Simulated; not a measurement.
Task: Rh (fcc (Cu type), Fm-3m) is relaxed with LDA in a plane-wave PAW code. What lattice parameters of the conventional cell result?

Result: a = 3.754 Å.

Measured, for comparison: a (Å) 3.794 [static lattice; 0 K; as given in Daniel Mejia-Rodriguez, S. B. Trickey, Physical review. B. (2018), arXiv:1807.09216] against 3.754. The calculation is for a static lattice.

The cell was relaxed with LDA under the symmetry of its start. The run is not spin-polarised.

Potentials: the earlier of the program's two PAW sets. The files were generated under PBE; for other functionals the program regenerates the frozen cores, and for LDA and PBEsol the local potential too.
